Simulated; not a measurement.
## Property card for SiC

SiC:
```xyz
4
Lattice="3.0753 0.0000 0.0000 -1.5377 2.6633 0.0000 0.0000 0.0000 5.0482" Properties=species:S:1:pos:R:3 pbc="T T T"
Si     1.5377     0.8878     0.0025
Si     0.0000     1.7755     2.5266
C      1.5377     0.8878     3.1536
C      0.0000     1.7755     0.6295
```

Space group P6_3mc (No. 186), wurtzite; conventional cell a = 3.0753 Å, b = 3.0753 Å, c = 5.0482 Å, α = 90.00°, β = 90.00°, γ = 120.00°.

Method: DFT-r²SCAN with PAW potentials. The cell and atoms are relaxed at this level. Other levels are named where they apply.

### Cell and energy

```json
{
  "volume_per_atom": "10.34 Å³",
  "density": "3.22 g/cm³",
  "Formation energy from the elements (no fitted shifts)": "-0.30 eV/atom"
}
```

### Electronic structure

```json
{
 "band_gap": "2.65 eV (indirect)",
 "valence_band_maximum": "at Γ",
 "conduction_band_minimum": "at K (2 equivalent valleys)",
 "smallest_direct_gap_on_the_standard_path": "4.48 eV",
 "electron_effective_mass": "0.26, 0.43, 0.43 mₑ (principal values)",
 "Hole effective mass, band 1 of 2 at the edge": "2.3 along x, 1.5 along z (mₑ)",
 "Hole effective mass, band 2 of 2 at the edge": "0.31 along x, 1.5 along z (mₑ)",
 "HSE06 gap on the r²SCAN cell": "3.16 eV"
}
```

### Mechanics

```json
{
 "Bulk modulus (Birch–Murnaghan fit)": "228 GPa",
 "Pressure derivative B′": "3.9",
 "Elastic constants (relaxed ions, GPa)": "C11 = 533, C12 = 107, C13 = 49.1, C33 = 575, C44 = 165",
 "mechanical_stability": "stable (all eigenvalues of C positive)",
 "hill_bulk_and_shear_moduli": "228 and 201 GPa",
 "Young's modulus": "466 GPa",
 "Poisson's ratio": "0.16",
 "debye_temperature_from_the_elastic_constants": "1190 K",
 "Piezoelectric stress constants (proper, relaxed ions, C/m²)": "e31 = e32 = 0.13, e33 = -0.32"
}
```

### Dielectric response

```json
{
  "Electronic dielectric constant ε∞ (DFPT)": "6.48 (xx = yy), 6.81 (zz)",
  "Static dielectric constant ε0 (ions relaxed, cell fixed)": "9.64 (xx = yy), 10.7 (zz)",
  "Born charges (a third of the trace)": "Si +2.75, C -2.75 e",
  "Largest static χ(2) component": "10 pm/V"
}
```

### Phonons

```json
{
  "Highest zone-centre frequency (without LO–TO term)": "104.9 meV",
  "zone_centre_stability": "no imaginary mode at Γ",
  "dynamical_stability_on_the_path": "stable (no imaginary branch)",
  "zero_point_energy": "111.9 meV/atom",
  "Vibrational entropy at 300 K": "8.2 J/(K·mol of atoms)"
}
```

### Charges

```json
{
 "bader_charges": "Si +2.88, C -2.88 e"
}
```

Measured values beside these (the calculation is for a static lattice, so differences also hold thermal and zero-point effects unless the basis says static lattice):

```tsv
quantity	measured	r²SCAN	basis and source
gap (eV)	3.33	2.65; HSE06 3.16	temperature not stated; as given in Daiki Deguchi, Kazunori Sato, Hiori Kino et al., Japanese Journal of Applied Physics (2016), arXiv:1512.06930
a (Å)	3.076	3.075	room temperature; as given in Beate Paulus, Fa-Jian Shi, Hermann Stoll, Journal of Physics Condensed Matter (1997), arXiv:cond-mat/9701136
c (Å)	5.048	5.048	room temperature; as given in Beate Paulus, Fa-Jian Shi, Hermann Stoll, Journal of Physics Condensed Matter (1997), arXiv:cond-mat/9701136
```

The cell was relaxed with r²SCAN under the symmetry of its start. Signs of piezoelectric constants follow the polarity of the cell as given. The references are the lowest solids computed at this level, not always the standard phases.

Potentials: the later of the program's two PAW sets.
